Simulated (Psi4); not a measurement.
# HOF (hypofluorous acid): B3LYP/aug-cc-pVTZ, part 2 of 2

Psi4 1.11. Earlier steps stand in the parts before.

## 3. The distorted shape, same level

The input, job.json:

```json
{
  "schema_name": "qcschema_input",
  "schema_version": 1,
  "molecule": {
    "schema_name": "qcschema_molecule",
    "schema_version": 2,
    "symbols": ["O", "F", "H"],
    "geometry": [0.99487466, -0.22915764, 0.52831262, -0.23817163, 2.08568128, 0.09875898, -0.39436694, -1.51986893, -0.38805526],
    "molecular_charge": 0,
    "molecular_multiplicity": 1,
    "fix_symmetry": "c1"
  },
  "driver": "gradient",
  "model": {
    "method": "b3lyp",
    "basis": "aug-cc-pVTZ"
  },
  "keywords": {
    "puream": true,
    "e_convergence": 1e-09,
    "d_convergence": 1e-08,
    "scf_type": "pk",
    "dft_radial_points": 99,
    "dft_spherical_points": 590
  }
}
```

Run with:

```sh
psi4 --qcschema job.json -n 1 --memory 2200MB
```

stdout:

```text
Psi4 1.11 release

gradient() will perform analytic gradient computation.

   => Loading Basis Set <=

    Name: AUG-CC-PVTZ
    Role: ORBITAL
    Keyword: BASIS

         ---------------------------------------------------------
                                   SCF
                              RKS Reference
                        1 Threads,   2098 MiB Core
         ---------------------------------------------------------

  ==> Geometry <==

    Molecular point group: c1
    Full point group: Cs

    Geometry (in Bohr), charge = 0, multiplicity = 1:

       Center              X                  Y                   Z               Mass
    ------------   -----------------  -----------------  -----------------  -----------------
         O            0.725265642800    -1.190999921644    -0.000000000000    15.994914619570
         F           -0.561045870872     1.134683074437     0.000000000000    18.998403162730
         H           -0.934275648421    -2.487757667537    -0.000000000000     1.007825032230

  Running in c1 symmetry.

  Rotational constants: A =     14.97080  B =      0.93133  C =      0.87678 [cm^-1]
  Rotational constants: A = 448813.29634  B =  27920.47741  C =  26285.28162 [MHz]
  Nuclear repulsion =   33.360956476562180

  Charge       = 0
  Multiplicity = 1
  Electrons    = 18
  Nalpha       = 9
  Nbeta        = 9

  ==> Algorithm <==

  SCF Algorithm Type is PK.
  DIIS enabled.
  MOM disabled.
  Fractional occupation disabled.
  Guess Type is SAD.
  Energy threshold   = 1.00e-09
  Density threshold  = 1.00e-08
  Integral threshold = 1.00e-12

  ==> Primary Basis <==

  Basis Set: AUG-CC-PVTZ
    Blend: AUG-CC-PVTZ
    Number of shells: 37
    Number of basis functions: 115
    Number of Cartesian functions: 135
    Spherical Harmonics?: true
    Max angular momentum: 3

  ==> DFT Potential <==

   => LibXC <=

    Version 7.1.2

   => Composite Functional: B3LYP <=

    B3LYP Hyb-GGA Exchange-Correlation Functional

    Deriv               =              1
    GGA                 =           TRUE
    Meta                =          FALSE

    Exchange Hybrid     =           TRUE
    MP2 Hybrid          =          FALSE

   => Exchange Functionals <=

    0.0800   Slater exchange
    0.7200         Becke 88

   => Exact (HF) Exchange <=

    0.2000               HF

   => Correlation Functionals <=

    0.1900   Vosko, Wilk & Nusair (VWN5_RPA)
    0.8100   Lee, Yang & Parr

   => LibXC Density Thresholds  <==

    XC_HYB_GGA_XC_B3LYP:  1.00E-15

   => Molecular Quadrature <=

    Radial Scheme          =       TREUTLER
    Pruning Scheme         =           NONE
    Nuclear Scheme         =       TREUTLER

    Blocking Scheme        =         OCTREE
    BS radius alpha        =              1
    Pruning alpha          =              1
    Radial Points          =             99
    Spherical Points       =            590
    Total Points           =         172047
    Total Blocks           =           1318
    Max Points             =            256
    Max Functions          =            115
    Weights Tolerance      =       1.00E-15

  ==> Integral Setup <==

  Using in-core PK algorithm.
   Calculation information:
      Number of atoms:                   3
      Number of AO shells:              37
      Number of primitives:             71
      Number of atomic orbitals:       135
      Number of basis functions:       115

      Integral cutoff                 1.00e-12
      Number of threads:                 1

  Performing in-core PK
  Using 44495570 doubles for integral storage.
  We computed 247456 shell quartets total.
  Whereas there are 247456 unique shell quartets.

  ==> DiskJK: Disk-Based J/K Matrices <==

    J tasked:                  Yes
    K tasked:                  Yes
    wK tasked:                  No
    Memory [MiB]:             1334
    Schwarz Cutoff:          1E-12

  Cached 33.4% of DFT collocation blocks in 0.177 [GiB].

  Minimum eigenvalue in the overlap matrix is 4.8511262919E-04.
  Reciprocal condition number of the overlap matrix is 7.8497882079E-05.
    Using symmetric orthogonalization.

  ==> Pre-Iterations <==

  SCF Guess: Superposition of Atomic Densities via on-the-fly atomic UHF (no occupation information).

   -------------------------
    Irrep   Nso     Nmo
   -------------------------
     A        115     115
   -------------------------
    Total     115     115
   -------------------------

  ==> Iterations <==

                        Total Energy        Delta E     RMS |[F,P]|

   @RKS iter SAD:  -175.17181834826886   -1.75172e+02   0.00000e+00
   @RKS iter   1:  -175.54394092113054   -3.72123e-01   3.46813e-03 DIIS/ADIIS
   @RKS iter   2:  -175.46241051741430    8.15304e-02   5.29567e-03 DIIS/ADIIS
   @RKS iter   3:  -175.59286294108139   -1.30452e-01   1.31564e-03 DIIS/ADIIS
   @RKS iter   4:  -175.59897786814784   -6.11493e-03   3.67995e-04 DIIS/ADIIS
   @RKS iter   5:  -175.59949871142686   -5.20843e-04   5.75076e-05 DIIS
   @RKS iter   6:  -175.59951215793748   -1.34465e-05   4.81866e-06 DIIS
   @RKS iter   7:  -175.59951227807582   -1.20138e-07   2.75055e-07 DIIS
   @RKS iter   8:  -175.59951227839710   -3.21279e-10   7.21363e-08 DIIS
   @RKS iter   9:  -175.59951227842421   -2.71143e-11   7.60926e-09 DIIS
  Energy and wave function converged.

  ==> Post-Iterations <==

   Electrons on quadrature grid:
      Ntotal   =   18.0000000071 ; deviation = 7.068e-09

    Orbital Energies [Eh]
    ---------------------

    Doubly Occupied:

       1A    -24.734523     2A    -19.256807     3A     -1.263549
       4A     -0.956965     5A     -0.568180     6A     -0.511100
       7A     -0.486425     8A     -0.389070     9A     -0.325431

    Virtual:

      10A     -0.061359    11A     -0.035944    12A      0.048559
      13A      0.078949    14A      0.093296    15A      0.098249
      16A      0.150300    17A      0.164014    18A      0.173445
      19A      0.187318    20A      0.192794    21A      0.257549
      22A      0.276956    23A      0.325993    24A      0.484672
      25A      0.572530    26A      0.580823    27A      0.587368
      28A      0.616157    29A      0.661035    30A      0.699540
      31A      0.718035    32A      0.747375    33A      0.774579
      34A      0.804223    35A      0.815324    36A      0.833120
      37A      0.879594    38A      0.885637    39A      0.914739
      40A      0.918240    41A      0.968955    42A      1.044090
      43A      1.183981    44A      1.249930    45A      1.255411
      46A      1.330849    47A      1.477698    48A      1.538134
      49A      1.575841    50A      1.823350    51A      1.874741
      52A      1.918269    53A      1.920591    54A      2.040686
      55A      2.074965    56A      2.129511    57A      2.224821
      58A      2.269837    59A      2.417246    60A      2.431425
      61A      2.528146    62A      2.545689    63A      2.603401
      64A      2.619679    65A      2.713451    66A      2.761533
      67A      2.827742    68A      2.853376    69A      2.981611
      70A      3.023837    71A      3.079306    72A      3.166120
      73A      3.282721    74A      3.313491    75A      3.578692
      76A      3.753862    77A      3.832318    78A      3.952388
      79A      3.979452    80A      4.011458    81A      4.259176
      82A      4.344968    83A      4.552249    84A      4.567051
      85A      4.719190    86A      4.746452    87A      4.951566
      88A      5.591672    89A      5.857251    90A      6.134774
      91A      6.196103    92A      6.225858    93A      6.325845
      94A      6.429816    95A      6.506256    96A      6.648624
      97A      6.744091    98A      6.801563    99A      7.100108
     100A      7.125960   101A      7.376792   102A      8.290486
     103A      8.310675   104A      8.419477   105A      8.458569
     106A      8.644532   107A      8.698228   108A      8.702350
     109A      8.730381   110A      8.757179   111A      8.925182
     112A      9.035674   113A      9.334646   114A     11.680350
     115A     13.933814

    Final Occupation by Irrep:
              A
    DOCC [     9 ]
    NA   [     9 ]
    NB   [     9 ]

  @RKS Final Energy:  -175.59951227842421

   => Energetics <=

    Nuclear Repulsion Energy =             33.3609564765621798
    One-Electron Energy =                -309.7634129327878441
    Two-Electron Energy =                 116.3707280625037725
    DFT Exchange-Correlation Energy =     -15.5677838847023136
    Empirical Dispersion Energy =           0.0000000000000000
    VV10 Nonlocal Energy =                  0.0000000000000000
    Total Energy =                       -175.5995122784242142

Computation Completed

Properties will be evaluated at   0.000000,   0.000000,   0.000000 [a0]

Properties computed using the SCF density matrix

 Multipole Moments:

 ------------------------------------------------------------------------------------
     Multipole            Electronic (a.u.)      Nuclear  (a.u.)        Total (a.u.)
 ------------------------------------------------------------------------------------

 L = 1.  Multiply by 2.5417464519 to convert [e a0] to [Debye]
 Dipole X            :         -0.2647327           -0.1815633           -0.4462961
 Dipole Y            :          1.1425643           -1.8036094           -0.6610451
 Dipole Z            :          0.0000000           -0.0000000            0.0000000
 Magnitude           :                                                    0.7975969

 ------------------------------------------------------------------------------------

	total time  =         10 seconds =       0.17 minutes

         ------------------------------------------------------------
                                   SCF GRAD
         ------------------------------------------------------------

  ==> Geometry <==

    Molecular point group: c1
    Full point group: Cs

    Geometry (in Bohr), charge = 0, multiplicity = 1:

       Center              X                  Y                   Z               Mass
    ------------   -----------------  -----------------  -----------------  -----------------
         O            0.725265642800    -1.190999921644    -0.000000000000    15.994914619570
         F           -0.561045870872     1.134683074437     0.000000000000    18.998403162730
         H           -0.934275648421    -2.487757667537    -0.000000000000     1.007825032230

  Nuclear repulsion =   33.360956476562180

  ==> Basis Set <==

  Basis Set: AUG-CC-PVTZ
    Blend: AUG-CC-PVTZ
    Number of shells: 37
    Number of basis functions: 115
    Number of Cartesian functions: 135
    Spherical Harmonics?: true
    Max angular momentum: 3

  ==> DirectJKGrad: Integral-Direct SCF Gradients <==

    Gradient:                    1
    J tasked:                  Yes
    K tasked:                  Yes
    wK tasked:                  No
    Integrals threads:           1
    Schwarz Cutoff:          1E-12

  ==> DFT Potential <==

   => LibXC <=

    Version 7.1.2

   => Composite Functional: B3LYP <=

    B3LYP Hyb-GGA Exchange-Correlation Functional

    Deriv               =              1
    GGA                 =           TRUE
    Meta                =          FALSE

    Exchange Hybrid     =           TRUE
    MP2 Hybrid          =          FALSE

   => Exchange Functionals <=

    0.0800   Slater exchange
    0.7200         Becke 88

   => Exact (HF) Exchange <=

    0.2000               HF

   => Correlation Functionals <=

    0.1900   Vosko, Wilk & Nusair (VWN5_RPA)
    0.8100   Lee, Yang & Parr

   => LibXC Density Thresholds  <==

    XC_HYB_GGA_XC_B3LYP:  1.00E-15

   => Molecular Quadrature <=

    Radial Scheme          =       TREUTLER
    Pruning Scheme         =           NONE
    Nuclear Scheme         =       TREUTLER

    Blocking Scheme        =         OCTREE
    BS radius alpha        =              1
    Pruning alpha          =              1
    Radial Points          =             99
    Spherical Points       =            590
    Total Points           =         172047
    Total Blocks           =           1318
    Max Points             =            256
    Max Functions          =            115
    Weights Tolerance      =       1.00E-15

  -Total Gradient:
     Atom            X                  Y                   Z
    ------   -----------------  -----------------  -----------------
       1        0.059780377862     0.065166399508    -0.000000000000
       2        0.006910357156    -0.014993649799    -0.000000000000
       3       -0.066690084570    -0.050171950909     0.000000000000

	total time  =          7 seconds =       0.12 minutes

    Psi4 run time: 0:00:16.82
```

The result, in JSON:

```text
{
 "driver": "gradient",
 "model": {
  "method": "b3lyp",
  "basis": "aug-cc-pVTZ"
 },
 "success": true,
 "return_result": [0.0597803778623934, 0.06516639950814485, -6.135427596871203e-15, 0.0069103571558854285, -0.014993649799363074, -2.7008484292133354e-14, -0.06669008456996153, -0.050171950908880825, 3.3354021565051467e-16],
 "properties": {
  "calcinfo_nbasis": 115,
  "calcinfo_nmo": 115,
  "calcinfo_nalpha": 9,
  "calcinfo_nbeta": 9,
  "calcinfo_natom": 3,
  "nuclear_repulsion_energy": 33.36095647656218,
  "return_energy": -175.5995122784242,
  "return_gradient": [0.0597803778623934, 0.06516639950814485, -6.135427596871203e-15, 0.0069103571558854285, -0.014993649799363074, -2.7008484292133354e-14, -0.06669008456996153, -0.050171950908880825, 3.3354021565051467e-16],
  "scf_one_electron_energy": -309.76341293278784,
  "scf_two_electron_energy": 116.37072806250377,
  "scf_xc_energy": -15.567783884702314,
  "scf_dipole_moment": [-0.4462960607151727, -0.6610450716142084, 4.81218111901609e-16],
  "scf_total_energy": -175.5995122784242,
  "scf_total_gradient": [0.0597803778623934, 0.06516639950814485, -6.135427596871203e-15, 0.0069103571558854285, -0.014993649799363074, -2.7008484292133354e-14, -0.06669008456996153, -0.050171950908880825, 3.3354021565051467e-16],
  "scf_iterations": 9
 }
}
```

Run time: 18 s. Hardware: 1 thread of Intel Xeon Platinum 8488C (Sapphire Rapids), shared host; peak memory 0.74 GiB.

## 4. What came out

This closing draws on all 2 parts.

At B3LYP/aug-cc-pVTZ:

```
                                                         quantity          value
                                        first shape: total energy  -175.61280 Eh
                                       first shape: dipole moment         1.90 D
                                         first shape: HOMO energy       -9.01 eV
                                         first shape: LUMO energy       -1.69 eV
                                       first shape: HOMO–LUMO gap        7.32 eV
                            first shape: largest force on an atom     0.824 eV/Å
                                    distorted shape: total energy  -175.59951 Eh
                                   distorted shape: dipole moment         2.03 D
                                     distorted shape: HOMO energy       -8.86 eV
                                     distorted shape: LUMO energy       -1.67 eV
                                   distorted shape: HOMO–LUMO gap        7.19 eV
                        distorted shape: largest force on an atom     4.547 eV/Å
energy change with the O1–H3 bond stretched from 0.969 to 1.115 Å       0.362 eV
```

In words: With the O1–H3 bond stretched from 0.969 to 1.115 Å the energy rises by 0.36 eV (8.3 kcal/mol). The first shape isn't relaxed at this level, so the change isn't measured from a minimum. The largest force (first shape) is 0.82 eV/Å: the shape isn't a stationary point for this species at this level. Experiment gives 2.23 D for the dipole moment (NIST CCCBDB; in doubt, as an older value, an estimate or one at odds with other calculations), so the computed value is 0.33 D (15 %) too low.
